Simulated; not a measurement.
# C6H12: a spread of methods and bases

Aim: run C6H12 under a spread of inputs, and see what each costs and gives.

Computed with an electronic-structure code, Gaussian basis. Level: the settings change from run to run.

## (1) The geometry

The structure was relaxed beforehand with PBE0-D4 in a triple-zeta def2 set.

SMILES `C/C=C\CCC`, 18 atoms, charge 0, spin multiplicity 1.

Atoms are counted from 1 here; the program's logs count them from 0.

Bond lengths: C1–C2 1.491 Å, C1–H7 1.095 Å, C1–H8 1.090 Å, C1–H9 1.095 Å, C2–C3 1.330 Å, C2–H10 1.088 Å, C3–C4 1.493 Å, C3–H11 1.089 Å, C4–C5 1.530 Å, C4–H12 1.096 Å, C4–H13 1.094 Å, C5–C6 1.519 Å, C5–H14 1.096 Å, C5–H15 1.095 Å, C6–H16 1.094 Å, C6–H17 1.093 Å, C6–H18 1.092 Å. Angles: C2–C1–H7 110.8°, C2–C1–H8 112.9°, C2–C1–H9 110.6°, H7–C1–H8 108.0°, H7–C1–H9 106.5°, H8–C1–H9 107.8°, C1–C2–C3 127.5°, C1–C2–H10 115.2°, C3–C2–H10 117.3°, C2–C3–C4 127.9°, C2–C3–H11 117.2°, C4–C3–H11 114.8°, C3–C4–C5 112.6°, C3–C4–H12 108.7°, C3–C4–H13 111.0°, C5–C4–H12 108.7°, C5–C4–H13 109.2°, H12–C4–H13 106.4° and more.

## (2) RPA/STO-3G

This run has atoms shaken by 0.03 Å, the search for lower states set to off.

Input file in.yaml:

```yaml
crystal:
  periodic: [false, false, false]
  atoms:
    - {symbol: C, position_ang: [-1.954113, -1.182696, 0.502044]}
    - {symbol: C, position_ang: [-0.717379, -1.153351, 1.229141]}
    - {symbol: C, position_ang: [0.505737, -0.844768, 0.822327]}
    - {symbol: C, position_ang: [0.934662, -0.552600, -0.612668]}
    - {symbol: C, position_ang: [1.489999, 0.971223, -0.748549]}
    - {symbol: C, position_ang: [0.372262, 1.930135, -0.492303]}
    - {symbol: H, position_ang: [-2.436173, -2.200583, 0.587890]}
    - {symbol: H, position_ang: [-1.837330, -1.008375, -0.544649]}
    - {symbol: H, position_ang: [-2.752524, -0.472247, 0.933629]}
    - {symbol: H, position_ang: [-0.800016, -1.321578, 2.322180]}
    - {symbol: H, position_ang: [1.251640, -0.886768, 1.437101]}
    - {symbol: H, position_ang: [1.751592, -1.242196, -0.933529]}
    - {symbol: H, position_ang: [0.060208, -0.721861, -1.265467]}
    - {symbol: H, position_ang: [2.226316, 1.047350, -0.004660]}
    - {symbol: H, position_ang: [1.824182, 1.049403, -1.734418]}
    - {symbol: H, position_ang: [-0.439152, 1.844250, -1.213314]}
    - {symbol: H, position_ang: [-0.062896, 1.794811, 0.499893]}
    - {symbol: H, position_ang: [0.756851, 2.977114, -0.610190]}
basis:
  gaussian: {orbitals: STO-3G}
hamiltonian: {xc: {name: PBE}}
correlation: {method: rpa}
scf: {lower_state_search: off}
```

Command:

```bash
$ dft run in.yaml --threads 2 --pin off --events-out ev --progress --plain --max-ram 22528MiB --backend cpu
```

The log of the run:

```text
Functional definition: PBE
  name "PBE"
  cite "Perdew, Burke & Ernzerhof, Phys. Rev. Lett. 77, 3865 (1996) doi:10.1103/PhysRevLett.77.3865"
  parent pbe
  parameter kappa = 0.804
  parameter beta = 0.06672455060314922
  exchange = pbe_x(kappa = kappa, mu = beta*pi^2/3)
  correlation = pbe_c(beta = beta)
these checks for a lower state are left out or cut short: stability, starts, cluster_reference, orbital_swaps, neighbouring_geometries, increment
594 factors; integrals over basis functions are off by at most 4.6e-5 eV
mean field evaluation 1: about -6330.8141 eV, gradient 4.4e0 eV
mean field evaluation 2: about -6330.6011 eV, gradient 4.4e0 eV
mean field evaluation 4: about -6330.6165 eV, gradient 2.6e0 eV
mean field evaluation 8: about -6330.6370 eV, gradient 1.0e-2 eV
mean field -6330.63701252 eV, -232.6466191503 hartree, gradient 2.2e-6 eV, S^2 0.000000; 0 other end points of the search recorded, 0 dependent functions left out
6 core orbitals not correlated: weight in the atoms' cores, before any rotation towards them, 1.000 or more for the frozen orbitals, at most 0.000 for the correlated occupied ones
reference -6295.34047571 eV, -231.3494953472 hartree; 18, 18 occupied and 18, 18 virtual orbitals, 594 factors
Total energy: -6312.35041906 eV, -231.9745992357 hartree
Checks for a lower state left out: stability, starts, cluster_reference, orbital_swaps, neighbouring_geometries, increment
```

It took 1.1 s on 2 threads of AMD EPYC 7R13, shared host; peak memory 0.66 GiB.

## (3) SPW92/def2-mTZVP

Set apart from the defaults: the search for lower states set to full.

Input file in.yaml:

```yaml
crystal:
  periodic: [false, false, false]
  atoms:
    - {symbol: C, position_ang: [-1.977387, -1.198944, 0.486762]}
    - {symbol: C, position_ang: [-0.703079, -1.142247, 1.258987]}
    - {symbol: C, position_ang: [0.513423, -0.867778, 0.795739]}
    - {symbol: C, position_ang: [0.909365, -0.537855, -0.605879]}
    - {symbol: C, position_ang: [1.410700, 0.900471, -0.752501]}
    - {symbol: C, position_ang: [0.323921, 1.934675, -0.516884]}
    - {symbol: H, position_ang: [-2.442150, -2.186383, 0.574773]}
    - {symbol: H, position_ang: [-1.840296, -0.985037, -0.573051]}
    - {symbol: H, position_ang: [-2.700604, -0.478520, 0.882951]}
    - {symbol: H, position_ang: [-0.796055, -1.350747, 2.322890]}
    - {symbol: H, position_ang: [1.330800, -0.859176, 1.515610]}
    - {symbol: H, position_ang: [1.708735, -1.221616, -0.915092]}
    - {symbol: H, position_ang: [0.078273, -0.701594, -1.297508]}
    - {symbol: H, position_ang: [2.235989, 1.065115, -0.050215]}
    - {symbol: H, position_ang: [1.831946, 1.027965, -1.754979]}
    - {symbol: H, position_ang: [-0.489387, 1.818675, -1.239534]}
    - {symbol: H, position_ang: [-0.106558, 1.831973, 0.482161]}
    - {symbol: H, position_ang: [0.712365, 2.951032, -0.614238]}
basis:
  gaussian: {orbitals: def2-mTZVP}
hamiltonian: {xc: {name: SPW92}}
scf: {lower_state_search: full}
```

Launched as before.

The log of the run:

```text
Functional definition: SPW92
  name "SPW92"
  cite "Dirac, Proc. Camb. Phil. Soc. 26, 376 (1930) doi:10.1017/S0305004100016108"
  cite "Slater, Phys. Rev. 81, 385 (1951) doi:10.1103/PhysRev.81.385"
  cite "Perdew & Wang, Phys. Rev. B 45, 13244 (1992) doi:10.1103/PhysRevB.45.13244"
  exchange = slater_x
  correlation = pw_c
1632 factors; their error is unknown
mean field evaluation 1: about -6333.1201 eV, gradient 1.0e2 eV
mean field evaluation 2: about -6287.4953 eV, gradient 1.6e2 eV
mean field evaluation 4: about -6357.4325 eV, gradient 1.7e1 eV
mean field evaluation 8: about -6358.1682 eV, gradient 3.1e-1 eV
mean field evaluation 16: about -6358.0634 eV, gradient 1.6e-3 eV
mean field -6358.06339814 eV, -233.6545202316 hartree, gradient 2.3e-5 eV, S^2 0.000000; 0 other end points of the search recorded, 0 dependent functions left out
reference -6358.06344628 eV, -233.6545220005 hartree; 24, 24 occupied and 126, 126 virtual orbitals, 1632 factors
Total energy: -6358.06344628 eV, -233.6545220005 hartree
```

Wall time 1.7 s (2 threads of AMD EPYC 7R13, shared host); peak memory 0.66 GiB.

## (4) MP2/aug-cc-pVDZ

Options: charge -1, multiplicity 2, atoms shaken by 0.15 Å, high accuracy.

Input file in.yaml:

```yaml
crystal:
  periodic: [false, false, false]
  atoms:
    - {symbol: C, position_ang: [-1.917966, -1.298710, 0.687450]}
    - {symbol: C, position_ang: [-1.001374, -1.200677, 1.083761]}
    - {symbol: C, position_ang: [0.494812, -0.825582, 1.003678]}
    - {symbol: C, position_ang: [0.947722, -0.533956, -0.451564]}
    - {symbol: C, position_ang: [1.539370, 0.786530, -0.660311]}
    - {symbol: C, position_ang: [0.479827, 1.894850, -0.278150]}
    - {symbol: H, position_ang: [-2.145174, -2.125789, 0.911195]}
    - {symbol: H, position_ang: [-1.945658, -0.893397, -0.589145]}
    - {symbol: H, position_ang: [-2.677885, -0.489743, 0.639213]}
    - {symbol: H, position_ang: [-1.003911, -1.454554, 2.290287]}
    - {symbol: H, position_ang: [1.460033, -1.145000, 1.435894]}
    - {symbol: H, position_ang: [1.857493, -1.435948, -0.984476]}
    - {symbol: H, position_ang: [0.186608, -0.775847, -1.550960]}
    - {symbol: H, position_ang: [1.893073, 0.984153, -0.190001]}
    - {symbol: H, position_ang: [1.630568, 0.792267, -1.691196]}
    - {symbol: H, position_ang: [-0.311327, 1.797847, -1.185527]}
    - {symbol: H, position_ang: [-0.038130, 1.901578, 0.366446]}
    - {symbol: H, position_ang: [0.687565, 2.752903, -0.661488]}
basis:
  gaussian: {orbitals: aug-cc-pVDZ}
total_charge: -1
magnetization: {spin_polarized: true, initial_magnetization: 1}
hamiltonian: {xc: {name: HF}}
correlation: {method: mp2}
accuracy: high
output: {forces: true}
```

Launched as before.

The log of the run, cut to the lines that bear on the results:

```text
Functional definition: HF
  name "HF"
  cite "Fock, Z. Phys. 61, 126 (1930) doi:10.1007/BF01340294"
  parent pbe
[...]
4712 factors; integrals over basis functions are off by at most 3.4e-9 eV
[...]
mean field -6339.01197934 eV, -232.9543935042 hartree, gradient 2.6e-8 eV, S^2 1.333538; 15 other end points of the search recorded, 0 dependent functions left out
6 core orbitals not correlated: weight in the atoms' cores, before any rotation towards them, 1.000 or more for the frozen orbitals, at most 0.000 for the correlated occupied ones
reference -6339.01197934 eV, -232.9543935042 hartree; 19, 18 occupied and 221, 222 virtual orbitals, 4712 factors
second order -24.23643344 eV of doubles, -0.00000000 eV of singles
[...]
Total energy: -6363.24841278 eV, -233.8450660050 hartree
Atom 0 at    -1.917966    -1.298710     0.687450 Å, force   -51.210561     8.879201   -34.399291 eV/Å
[...]
Atom 8 at    -2.677885    -0.489743     0.639213 Å, force    -0.899566    -0.377110     1.477014 eV/Å
Atom 9 at    -1.003911    -1.454554     2.290287 Å, force     0.270459     0.156201    -1.867592 eV/Å
Atom 10 at     1.460033    -1.145000     1.435894 Å, force    -1.322788    -0.266887     1.579406 eV/Å
Atom 11 at     1.857493    -1.435948    -0.984476 Å, force    -1.877958     2.094257     1.968355 eV/Å
Atom 12 at     0.186608    -0.775847    -1.550960 Å, force     1.192038     0.812670     3.790495 eV/Å
Atom 13 at     1.893073     0.984153    -0.190001 Å, force    49.192415    23.737839    58.999881 eV/Å
Atom 14 at     1.630568     0.792267    -1.691196 Å, force     1.698838     1.117379    -1.980820 eV/Å
Atom 15 at    -0.311327     1.797847    -1.185527 Å, force     0.759994    -0.407164     1.773588 eV/Å
Atom 16 at    -0.038130     1.901578     0.366446 Å, force   -12.445430    -0.439210    17.473740 eV/Å
Atom 17 at     0.687565     2.752903    -0.661488 Å, force     2.734651     6.700561    -1.671775 eV/Å
Dipole moment:     3.982252    -3.341280     3.253422 e Å
```

It took 7.5 min on 2 threads of AMD EPYC 7R13, shared host; peak memory 2.5 GiB.

Largest force 80.401 eV/Å, ⟨S²⟩ 1.334. The spin excess of 0.58 shows a contaminated determinant.

## (5) PBE/cc-pVTZ-DK

Options: atoms shaken by 0.08 Å, a grid of angular degree 23.

Input file in.yaml:

```yaml
crystal:
  periodic: [false, false, false]
  atoms:
    - {symbol: C, position_ang: [-2.126746, -1.047022, 0.447985]}
    - {symbol: C, position_ang: [-0.637136, -1.033528, 1.367576]}
    - {symbol: C, position_ang: [0.596536, -0.908603, 0.852679]}
    - {symbol: C, position_ang: [0.934497, -0.557286, -0.394003]}
    - {symbol: C, position_ang: [1.292197, 0.920902, -0.809514]}
    - {symbol: C, position_ang: [0.270822, 2.026814, -0.519227]}
    - {symbol: H, position_ang: [-2.428598, -2.277901, 0.537981]}
    - {symbol: H, position_ang: [-1.843156, -1.063988, -0.575710]}
    - {symbol: H, position_ang: [-2.725267, -0.469071, 0.981205]}
    - {symbol: H, position_ang: [-0.722781, -1.214037, 2.259157]}
    - {symbol: H, position_ang: [1.411796, -0.766721, 1.452649]}
    - {symbol: H, position_ang: [1.679881, -1.135847, -0.822080]}
    - {symbol: H, position_ang: [0.148760, -0.709015, -1.371581]}
    - {symbol: H, position_ang: [2.237074, 1.042234, -0.017962]}
    - {symbol: H, position_ang: [1.869487, 1.134963, -1.778032]}
    - {symbol: H, position_ang: [-0.380370, 1.825161, -1.421062]}
    - {symbol: H, position_ang: [-0.179197, 1.770793, 0.524312]}
    - {symbol: H, position_ang: [0.632360, 3.017317, -0.675998]}
basis:
  gaussian: {orbitals: cc-pVTZ-DK, final_grid: {core_spheres: 8, valence_spheres: 7, degree: 23}}
hamiltonian: {xc: {name: PBE}}
output: {forces: true}
```

Command:

```bash
$ dft run in.yaml --threads 2 --pin off --events-out ev --progress --plain --max-ram 22528MiB --backend cuda --devices 0, --max-vram 18GiB
```

The log of the run, cut to the lines that bear on the results:

```text
Functional definition: PBE
  name "PBE"
  cite "Perdew, Burke & Ernzerhof, Phys. Rev. Lett. 77, 3865 (1996) doi:10.1103/PhysRevLett.77.3865"
  parent pbe
[...]
1710 factors; their error is unknown
[...]
mean field -6408.67015899 eV, -235.5142843902 hartree, gradient 2.7e-5 eV, S^2 0.000000; 0 other end points of the search recorded, 0 dependent functions left out
[...]
reference -6408.67019794 eV, -235.5142858216 hartree; 24, 24 occupied and 324, 324 virtual orbitals, 1710 factors
Total energy: -6408.67019794 eV, -235.5142858216 hartree
Relativity: scalar
Atom 0 at    -2.126746    -1.047022     0.447985 Å, force     5.912812    -7.323352     1.072348 eV/Å
Atom 1 at    -0.637136    -1.033528     1.367576 Å, force    -1.173985     1.432069   -11.040768 eV/Å
Atom 2 at     0.596536    -0.908603     0.852679 Å, force    -4.117000    -0.011079     2.998119 eV/Å
[...]
Atom 8 at    -2.725267    -0.469071     0.981205 Å, force    -3.212449     2.860144     1.552939 eV/Å
Atom 9 at    -0.722781    -1.214037     2.259157 Å, force    -1.333828    -1.869920     9.854802 eV/Å
Atom 10 at     1.411796    -0.766721     1.452649 Å, force     2.176263    -0.245059     2.556067 eV/Å
Atom 11 at     1.679881    -1.135847    -0.822080 Å, force     2.232795    -1.293999    -0.585487 eV/Å
Atom 12 at     0.148760    -0.709015    -1.371581 Å, force     0.741847    -0.377407     2.649683 eV/Å
Atom 13 at     2.237074     1.042234    -0.017962 Å, force    -1.627407     0.424623    -1.456327 eV/Å
Atom 14 at     1.869487     1.134963    -1.778032 Å, force    -1.125587    -1.033419     0.768225 eV/Å
Atom 15 at    -0.380370     1.825161    -1.421062 Å, force    -0.693563     0.504398     1.184718 eV/Å
Atom 16 at    -0.179197     1.770793     0.524312 Å, force     0.214892     0.936032    -1.801608 eV/Å
Atom 17 at     0.632360     3.017317    -0.675998 Å, force     0.552568     0.898107     0.405728 eV/Å
Dipole moment:     0.019811     0.015293    -0.020967 e Å
```

It took 3.7 s on 1 × H100 (card shared with other runs) with 2 threads of AMD EPYC 7R13, shared host; peak host memory 0.89 GiB.

Largest force 11.195 eV/Å, dipole 0.16 D.

## (6) SVWN5/cc-pVTZ

This run has atoms shaken by 0.15 Å, density fitting with def2-universal-jkfit, high accuracy, the search for lower states set to off.

Input file in.yaml:

```yaml
crystal:
  periodic: [false, false, false]
  atoms:
    - {symbol: C, position_ang: [-2.021121, -1.251981, 0.659915]}
    - {symbol: C, position_ang: [-0.966668, -1.031445, 1.293764]}
    - {symbol: C, position_ang: [0.539832, -0.820202, 0.877246]}
    - {symbol: C, position_ang: [1.237855, -0.576810, -0.629883]}
    - {symbol: C, position_ang: [1.477542, 1.078182, -0.679897]}
    - {symbol: C, position_ang: [0.424619, 2.272480, -0.372404]}
    - {symbol: H, position_ang: [-2.439891, -2.195738, 0.658020]}
    - {symbol: H, position_ang: [-1.989738, -0.825793, -0.466769]}
    - {symbol: H, position_ang: [-2.495859, -0.569063, 1.144928]}
    - {symbol: H, position_ang: [-0.852792, -1.217398, 2.319222]}
    - {symbol: H, position_ang: [1.250393, -0.888303, 1.743311]}
    - {symbol: H, position_ang: [1.625960, -1.071082, -1.171386]}
    - {symbol: H, position_ang: [0.243919, -0.519908, -1.505956]}
    - {symbol: H, position_ang: [2.633825, 0.792956, 0.204717]}
    - {symbol: H, position_ang: [1.731071, 0.997385, -1.969235]}
    - {symbol: H, position_ang: [-0.406516, 1.799439, -1.083145]}
    - {symbol: H, position_ang: [-0.053806, 1.920207, 0.386239]}
    - {symbol: H, position_ang: [0.806569, 3.078835, -0.622856]}
basis:
  gaussian: {orbitals: cc-pVTZ, fitting: {mean_field: def2-universal-jkfit}}
hamiltonian: {xc: {name: SVWN5}}
accuracy: high
scf: {lower_state_search: off}
output: {forces: true}
```

Same command.

The log of the run, cut to the lines that bear on the results:

```text
Functional definition: SVWN5
  name "SVWN5"
  cite "Dirac, Proc. Camb. Phil. Soc. 26, 376 (1930) doi:10.1017/S0305004100016108"
  cite "Slater, Phys. Rev. 81, 385 (1951) doi:10.1103/PhysRev.81.385"
  cite "Vosko, Wilk & Nusair, Can. J. Phys. 58, 1200 (1980) doi:10.1139/p80-159"
[...]
666 factors; integrals over basis functions are off by at most 1.1e0 eV
[...]
mean field -6347.07488437 eV, -233.2506997988 hartree, gradient 5.9e-8 eV, S^2 0.000000; 0 other end points of the search recorded, 0 dependent functions left out
[...]
reference -6347.07488896 eV, -233.2506999674 hartree; 24, 24 occupied and 324, 324 virtual orbitals, 666 factors
Total energy: -6347.07488896 eV, -233.2506999674 hartree
Atom 0 at    -2.021121    -1.251981     0.659915 Å, force    -4.853727    -1.248504   -10.836638 eV/Å
[...]
Atom 10 at     1.250393    -0.888303     1.743311 Å, force    -0.486114     0.383848    -0.650775 eV/Å
Atom 11 at     1.625960    -1.071082    -1.171386 Å, force    11.027100   -12.031381   -11.669450 eV/Å
Atom 12 at     0.243919    -0.519908    -1.505956 Å, force     1.308770    -0.477948     2.349519 eV/Å
Atom 13 at     2.633825     0.792956     0.204717 Å, force    -2.691128     2.116627    -2.509895 eV/Å
Atom 14 at     1.731071     0.997385    -1.969235 Å, force     0.161824     1.184340     3.559777 eV/Å
Atom 15 at    -0.406516     1.799439    -1.083145 Å, force     1.229328     1.604312     0.170311 eV/Å
Atom 16 at    -0.053806     1.920207     0.386239 Å, force    -2.543183    -0.691859     6.302473 eV/Å
Atom 17 at     0.806569     3.078835    -0.622856 Å, force     3.127768     8.062744    -1.836627 eV/Å
Dipole moment:    -0.327981    -0.091193     0.011585 e Å
Checks for a lower state left out: stability, starts, cluster_reference, orbital_swaps, neighbouring_geometries, increment
```

Wall time 3.1 s (1 × H100 (card shared with other runs) with 2 threads of AMD EPYC 7R13, shared host); peak host memory 0.86 GiB.

Largest force 26.878 eV/Å, dipole 1.64 D.

## (7) CCSD/aug-cc-pVTZ

Input file in.yaml:

```yaml
crystal:
  periodic: [false, false, false]
  atoms:
    - {symbol: C, position_ang: [-1.977387, -1.198944, 0.486762]}
    - {symbol: C, position_ang: [-0.703079, -1.142247, 1.258987]}
    - {symbol: C, position_ang: [0.513423, -0.867778, 0.795739]}
    - {symbol: C, position_ang: [0.909365, -0.537855, -0.605879]}
    - {symbol: C, position_ang: [1.410700, 0.900471, -0.752501]}
    - {symbol: C, position_ang: [0.323921, 1.934675, -0.516884]}
    - {symbol: H, position_ang: [-2.442150, -2.186383, 0.574773]}
    - {symbol: H, position_ang: [-1.840296, -0.985037, -0.573051]}
    - {symbol: H, position_ang: [-2.700604, -0.478520, 0.882951]}
    - {symbol: H, position_ang: [-0.796055, -1.350747, 2.322890]}
    - {symbol: H, position_ang: [1.330800, -0.859176, 1.515610]}
    - {symbol: H, position_ang: [1.708735, -1.221616, -0.915092]}
    - {symbol: H, position_ang: [0.078273, -0.701594, -1.297508]}
    - {symbol: H, position_ang: [2.235989, 1.065115, -0.050215]}
    - {symbol: H, position_ang: [1.831946, 1.027965, -1.754979]}
    - {symbol: H, position_ang: [-0.489387, 1.818675, -1.239534]}
    - {symbol: H, position_ang: [-0.106558, 1.831973, 0.482161]}
    - {symbol: H, position_ang: [0.712365, 2.951032, -0.614238]}
basis:
  gaussian: {orbitals: aug-cc-pVTZ}
hamiltonian: {xc: {name: HF}}
correlation: {method: ccsd}
```

The command is unchanged.

The log of the run, cut to the lines that bear on the results:

```text
Functional definition: HF
  name "HF"
  cite "Fock, Z. Phys. 61, 126 (1930) doi:10.1007/BF01340294"
  parent pbe
[...]
3082 factors; integrals over basis functions are off by at most 9.5e-4 eV
[...]
mean field -6374.55169895 eV, -234.2604541102 hartree, gradient 8.5e-6 eV, S^2 0.000000; 0 other end points of the search recorded, 0 dependent functions left out
6 core orbitals not correlated: weight in the atoms' cores, before any rotation towards them, 1.000 or more for the frozen orbitals, at most 0.000 for the correlated occupied ones
reference -6374.55169895 eV, -234.2604541102 hartree; 18, 18 occupied and 528, 528 virtual orbitals, 3082 factors
second order -28.60820942 eV of doubles, -0.00000000 eV of singles
cycle   1  -29.44693624 eV  change   -8.4e-1 eV  update   1.0e-1
[...]
cycle   8  -30.26069008 eV  change   -6.5e-7 eV  update   3.3e-5
Total energy: -6404.81238904 eV, -235.3725139594 hartree
```

Wall time 67 s (1 × H100 (card shared with other runs) with 2 threads of AMD EPYC 7R13, shared host); peak host memory 4 GiB.

T1 0.009.

(Continued in part 2 of 2.)
